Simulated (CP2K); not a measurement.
# C3H8 (propane): HF/3-21G

What is the energy change on altering one bond length of C3H8 (propane) at HF/3-21G? 

The calculation is run with CP2K 2026.2.

1 further run of the same task is left out (it didn't finish).

**What was measured.**

From NIST CCCBDB, for the gas: dipole moment 0.08 D.

The results are compared with them further down.

## 1. The molecule

C3H8: 11 atoms, total charge 0, spin state singlet. SMILES: `CCC`. The shape is that of a PBE0-D4/def2-TZVP optimisation.

Bond lengths: C1–C2 1.519 Å, C2–C3 1.519 Å, C1–H4 1.094 Å, C1–H5 1.094 Å, C1–H6 1.093 Å, C2–H7 1.095 Å, C2–H8 1.095 Å, C3–H9 1.093 Å, C3–H10 1.094 Å, C3–H11 1.094 Å. Some angles: C1–C2–C3 112.7°, C1–C2–H7 109.5°, C1–C2–H8 109.5°, C3–C2–H7 109.5°, C3–C2–H8 109.5°, C2–C1–H4 111.1°, C2–C1–H5 111.1°, C2–C1–H6 111.7°, C2–C3–H9 111.7°, C2–C3–H10 111.0°.

## 2. The energy at HF/3-21G

mol.inp reads:

```
&GLOBAL
    PROJECT mol
    RUN_TYPE ENERGY
    PRINT_LEVEL MEDIUM
&END

&FORCE_EVAL
    METHOD QS
    &DFT
        BASIS_SET_FILE_NAME ./3_21g.basis
        POTENTIAL_FILE_NAME POTENTIAL
        CHARGE 0
        MULTIPLICITY 1
        ! Quickstep
        &QS
            METHOD GAPW
            EPS_DEFAULT 1.0E-10
        &END
        &MGRID
            CUTOFF 280
            REL_CUTOFF 50
            NGRIDS 4
        &END
        ! isolated system
        &POISSON
            PERIODIC NONE
            POISSON_SOLVER MULTIPOLE
        &END
        ! self-consistent field
        &SCF
            SCF_GUESS ATOMIC
            EPS_SCF 1.0E-07
            MAX_SCF 150
            ADDED_MOS 3
            &DIAGONALIZATION
                ALGORITHM STANDARD
            &END
            &MIXING
                METHOD DIRECT_P_MIXING
                ALPHA 0.4
            &END
        &END
        ! exchange and correlation
        &XC
            &XC_FUNCTIONAL NONE
            &END
            &HF
                FRACTION 1
                &SCREENING
                    EPS_SCHWARZ 1.0E-10
                    SCREEN_ON_INITIAL_P F
                &END
                &INTERACTION_POTENTIAL
                    POTENTIAL_TYPE COULOMB
                &END
                &MEMORY
                    MAX_MEMORY 1050
                &END
            &END
        &END
        ! extra output
        &PRINT
            &MOMENTS
                PERIODIC F
                REFERENCE COM
                MAX_MOMENT 1
            &END
            &MO ON
                ENERGIES T
                OCCUPATION_NUMBERS T
                NDIGITS 6
                &EACH
                    QS_SCF 0
                &END
                ADD_LAST NUMERIC
            &END
            &LOWDIN ON
            &END
            &HIRSHFELD OFF
            &END
        &END
    &END
    &SUBSYS
        &CELL
            ABC [angstrom] 10.3 10.2 9.6
            PERIODIC NONE
        &END
        &COORD
            C      4.262000     5.944550     4.186100
            C      4.970500     5.405350     5.417200
            C      6.018800     4.358850     5.079100
            H      3.754100     5.142850     3.642300
            H      4.972200     6.409250     3.496000
            H      3.512800     6.695450     4.447800
            H      5.441500     6.232350     5.959300
            H      4.233500     4.975550     6.104000
            H      6.517500     3.982450     5.975400
            H      6.787200     4.771450     4.418900
            H      5.569500     3.504550     4.564400
        &END
        &KIND C
            BASIS_SET 3-21G
            POTENTIAL ALL
            LEBEDEV_GRID 194
            RADIAL_GRID 100
        &END
        &KIND H
            BASIS_SET 3-21G
            POTENTIAL ALL
            LEBEDEV_GRID 194
            RADIAL_GRID 100
        &END
    &END
&END
```

Command:

```bash
$ OMP_NUM_THREADS=1 cp2k.psmp -i mol.inp > mol.out 2>&1
```

Standard output:

```text
CP2K| version string:                                       CP2K version 2026.2
[...]
 GLOBAL| Method name                                                        CP2K
[...]
 GLOBAL| Run type                                                         ENERGY
[...]
 DFT| Spin restricted Kohn-Sham (RKS) calculation                            RKS
 DFT| Multiplicity                                                             1
[...]
 DFT| Charge                                                                   0
[...]
 QS| Method:                                                                GAPW
[...]
 QS| Density cutoff [a.u.]:                                                140.0
[...]
 QS| Relative density cutoff [a.u.]:                                        25.0
[...]
                             - Atoms:                                         11
[...]
                             - Spherical basis functions:                     43
[...]
 Number of electrons:                                                         26
[...]
     1 P_Mix/Diag. 0.40E+00    0.7     0.44047397      -118.6552529407 -1.19E+02
[...]
    14 DIIS/Diag.  0.15E-07    0.4     0.00000001      -117.6135050688  1.42E-14
  *** SCF run converged in    14 steps ***
[...]
  Overlap energy of the core charge distribution:               0.00000649823934
  Self energy of the core charge distribution:                -98.62203152810876
  Core Hamiltonian energy:                                    -17.41382152724946
  Hartree energy:                                              41.13813140379052
  Exchange-correlation energy:                                  0.00000000000000
  Hartree-Fock Exchange energy:                               -18.32008234425599
[...]
                     Mulliken Population Analysis
 #  Atom  Element  Kind  Atomic population                           Net charge
       1     C        1          6.571653                             -0.571653
       2     C        1          6.440727                             -0.440727
       3     C        1          6.571634                             -0.571634
       4     H        2          0.805174                              0.194826
       5     H        2          0.805190                              0.194810
       6     H        2          0.802015                              0.197985
       7     H        2          0.795619                              0.204381
       8     H        2          0.795583                              0.204417
       9     H        2          0.802001                              0.197999
      10     H        2          0.805197                              0.194803
      11     H        2          0.805206                              0.194794
 # Total charge                             26.000000                 -0.000000
[...]
  Dipole moment [Debye]
    X= -0.8601269E-02 Y=  0.1271905E-01 Z=  0.3966647E-01  Total=      0.0425345
 ENERGY| Total FORCE_EVAL ( QS ) energy [hartree]           -117.613505068813325
[...]
```

Run time: 8.4 s. Hardware: 1 thread of Intel Xeon Platinum 8259CL at 2.50GHz (Skylake/Cascade Lake), shared host; peak memory 0.57 GiB.

## 3. The distorted shape at the same level

molecule.xyz reads:

```xyz
11

C     -0.233118     0.123558    -0.867868
C      0.475382    -0.415642     0.363232
C      1.523682    -1.462142     0.025132
H     -0.741018    -0.678142    -1.411668
H      0.477082     0.588258    -1.557968
H     -1.581700     1.475200    -0.396800
H      0.946382     0.411358     0.905332
H     -0.261618    -0.845442     1.050032
H      2.022382    -1.838542     0.921432
H      2.292082    -1.049542    -0.635068
H      1.074382    -2.316442    -0.489568
```

mol.inp reads:

```
&FORCE_EVAL
  METHOD Quickstep
  &DFT
    BASIS_SET_FILE_NAME ./3_21g.basis
    POTENTIAL_FILE_NAME POTENTIAL
    CHARGE 0
    MULTIPLICITY 1
    &QS
      METHOD GAPW
      EPS_DEFAULT 1.0E-10
    &END QS
    &MGRID
      CUTOFF 280
      REL_CUTOFF 50
      NGRIDS 4
    &END MGRID
    &POISSON
      PERIODIC NONE
      POISSON_SOLVER MULTIPOLE
    &END POISSON
    &SCF
      SCF_GUESS ATOMIC
      EPS_SCF 1.0E-07
      MAX_SCF 150
      ADDED_MOS 3
      &DIAGONALIZATION
        ALGORITHM STANDARD
      &END DIAGONALIZATION
      &MIXING
        METHOD DIRECT_P_MIXING
        ALPHA 0.4
      &END MIXING
    &END SCF
    &XC
      &XC_FUNCTIONAL NONE
      &END XC_FUNCTIONAL
      &HF
        FRACTION 1
        &SCREENING
          EPS_SCHWARZ 1.0E-10
          SCREEN_ON_INITIAL_P F
        &END SCREENING
        &INTERACTION_POTENTIAL
          POTENTIAL_TYPE COULOMB
        &END INTERACTION_POTENTIAL
        &MEMORY
          MAX_MEMORY 1050
        &END MEMORY
      &END HF
    &END XC
    &PRINT
      &MOMENTS
        PERIODIC F
        REFERENCE COM
        MAX_MOMENT 1
      &END MOMENTS
      &MO ON
        ENERGIES T
        OCCUPATION_NUMBERS T
        NDIGITS 6
        &EACH
          QS_SCF 0
        &END EACH
        ADD_LAST NUMERIC
      &END MO
      &LOWDIN ON
      &END LOWDIN
      &HIRSHFELD OFF
      &END HIRSHFELD
    &END PRINT
  &END DFT
  &SUBSYS
    &CELL
      ABC [angstrom] 10.9 10.8 9.6
      PERIODIC NONE
    &END CELL
    &TOPOLOGY
      COORD_FILE_NAME molecule.xyz
      COORD_FILE_FORMAT XYZ
      &CENTER_COORDINATES
      &END CENTER_COORDINATES
    &END TOPOLOGY
    &KIND C
      BASIS_SET 3-21G
      POTENTIAL ALL
      LEBEDEV_GRID 194
      RADIAL_GRID 100
    &END KIND
    &KIND H
      BASIS_SET 3-21G
      POTENTIAL ALL
      LEBEDEV_GRID 194
      RADIAL_GRID 100
    &END KIND
  &END SUBSYS
&END FORCE_EVAL

&GLOBAL
  PROJECT_NAME mol
  RUN_TYPE ENERGY
  PRINT_LEVEL MEDIUM
&END GLOBAL
```

Command:

```bash
$ OMP_NUM_THREADS=1 cp2k.psmp -i mol.inp > mol.out 2>&1
```

Standard output, cut to the lines that bear on the results:

```text
CP2K| version string:                                       CP2K version 2026.2
[...]
 GLOBAL| Method name                                                        CP2K
[...]
 GLOBAL| Run type                                                         ENERGY
[...]
 DFT| Spin restricted Kohn-Sham (RKS) calculation                            RKS
 DFT| Multiplicity                                                             1
[...]
 DFT| Charge                                                                   0
[...]
 QS| Method:                                                                GAPW
[...]
 QS| Density cutoff [a.u.]:                                                140.0
[...]
 QS| Relative density cutoff [a.u.]:                                        25.0
[...]
                             - Atoms:                                         11
[...]
                             - Spherical basis functions:                     43
[...]
 Number of electrons:                                                         26
[...]
     1 P_Mix/Diag. 0.40E+00    0.8     0.44132162      -118.2632227945 -1.18E+02
[...]
    16 DIIS/Diag.  0.82E-07    0.6     0.00000002      -117.4692335286  7.11E-14
  *** SCF run converged in    16 steps ***
[...]
  Overlap energy of the core charge distribution:               0.00000567638337
  Self energy of the core charge distribution:                -98.62203152810876
  Core Hamiltonian energy:                                    -17.82072237977495
  Hartree energy:                                              41.52963677553728
  Exchange-correlation energy:                                  0.00000000000000
  Hartree-Fock Exchange energy:                               -18.11763284187887
[...]
                     Mulliken Population Analysis
 #  Atom  Element  Kind  Atomic population                           Net charge
       1     C        1          6.336479                             -0.336479
       2     C        1          6.482044                             -0.482044
       3     C        1          6.583698                             -0.583698
       4     H        2          0.790452                              0.209548
[...]
  Dipole moment [Debye]
    X=  0.1114420E+01 Y= -0.1082941E+01 Z= -0.9669642E-01  Total=      1.5569337
 ENERGY| Total FORCE_EVAL ( QS ) energy [hartree]           -117.469233528561418
[...]
```

Run time: 12 s. Hardware: 1 thread of Intel Xeon Platinum 8259CL at 2.50GHz (Skylake/Cascade Lake), shared host; peak memory 0.66 GiB.

## 4. Summary of results

Level: HF/3-21G.

| quantity | value |
| --- | --- |
| first shape: total energy | -117.61351 Eh |
| first shape: dipole moment | 0.04 D |
| first shape: HOMO energy | -12.53 eV |
| first shape: LUMO energy | 7.25 eV |
| first shape: HOMO–LUMO gap | 19.78 eV |
| distorted shape: total energy | -117.46923 Eh |
| distorted shape: dipole moment | 1.56 D |
| distorted shape: HOMO energy | -9.69 eV |
| distorted shape: LUMO energy | 2.99 eV |
| distorted shape: HOMO–LUMO gap | 12.69 eV |
| energy change with the C1–H6 bond stretched from 1.093 to 1.967 Å | 3.926 eV |

What this shows: With the C1–H6 bond stretched from 1.093 to 1.967 Å the energy rises by 3.93 eV (379 kJ/mol). The first shape isn't relaxed at this level, so the change isn't measured from a minimum. A restricted reference can't describe the breaking bond well at this length. The measured dipole moment is 0.08 D (NIST CCCBDB); the computed value is 0.04 D (47 %) too low.
